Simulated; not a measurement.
With plane-wave PAW PBE+D3(BJ), PbO in the tetragonal phase (P4/nmm; Pb on 2c, O on 2a) relaxes to a = 4.034 Å, c = 4.995 Å. O has 4 nearest neighbours from 2.34 Å (tetrahedral). Its formation energy from the elements is -1.08 eV/atom, with no fitted shifts.

The Kohn–Sham gap is 1.27 eV (indirect). HSE06 on the same cell gives 1.97 eV. Gap from PBE+D3(BJ) with spin–orbit coupling: 1.23 eV.

Perturbation theory gives ε∞ = 6.82 (xx = yy), 6.11 (zz). Letting the ions move raises it to ε0 = 21.2 (xx = yy), 8.95 (zz). Born charges are Pb +2.87, O -2.87 e. The phonon dispersion is stable (no imaginary branch). Without the LO–TO term the highest mode at Γ lies at 395 cm^-1. Bader charges are Pb +1.16, O -1.16 e.

Measured, for comparison: gap (eV) 2.03 [optical gap; temperature not stated; as given in Jiangang He, Cesare Franchini, Journal of Physics Condensed Matter (2017), arXiv:1706.08159] against 1.27 (1.23 with spin–orbit coupling); HSE06 1.97; a (Å) 3.975 [room temperature; as given in P. Canepa, P. Ugliengo, M. Alfredsson, The Journal of Physical Chemistry C (2012), arXiv:1204.2842] against 4.034; c (Å) 5.023 [room temperature; as given in P. Canepa, P. Ugliengo, M. Alfredsson, The Journal of Physical Chemistry C (2012), arXiv:1204.2842] against 4.995. The calculation is for a static lattice.

The cell was relaxed with PBE+D3(BJ) under the symmetry of its start. The references are the lowest solids computed at this level, not always the standard phases (solids in place of the gases). Scalar-relativistic: spin–orbit coupling is off unless named, which matters more the heavier the elements.

Potentials: the later of the program's two PAW sets.
